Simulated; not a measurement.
According to r²SCAN in a plane-wave PAW code, AlCo in the CsCl type structure (Pm-3m) relaxes to a = 2.822 Å. Its formation energy from the elements is -0.53 eV/atom, with no fitted shifts.

Electronic character: metallic (no gap).

The bulk modulus is 198 GPa. The relaxed-ion elastic constants in GPa are C11 = 334, C12 = 131, C44 = 163. The elastic constants imply a Debye temperature near 679 K. The highest mode at Γ lies at 348 cm^-1. Bader charges are Al +2.06, Co -2.06 e.

Measured, for comparison: a (Å) 2.861 [room temperature; as given in arXiv:1910.09660] against 2.822; B₀ (GPa) 162 [room temperature; as given in arXiv:1910.09660] against 198; ΔH_f (eV/atom) -0.54 [room temperature; 298 K; as given in Amanda Wang, Ryan Kingsbury, Matthew McDermott et al., Scientific Reports (2021), doi:10.1038/s41598-021-94550-5] against -0.53. The calculation is for a static lattice.

The r²SCAN relaxation kept the symmetry of its start. The run is not spin-polarised. As this level gives no gap, shear constants depend on the k-mesh and smearing (Fermi–Dirac, 0.1 eV here). As this level gives no gap, phonon frequencies hold no LO–TO term and depend on the k-mesh and smearing (Fermi–Dirac, 0.1 eV here). The references are the lowest solids computed at this level, not always the standard phases.

Potentials: the earlier of the program's two PAW sets. The files were generated under PBE; for other functionals the program regenerates the frozen cores, and for LDA and PBEsol the local potential too.
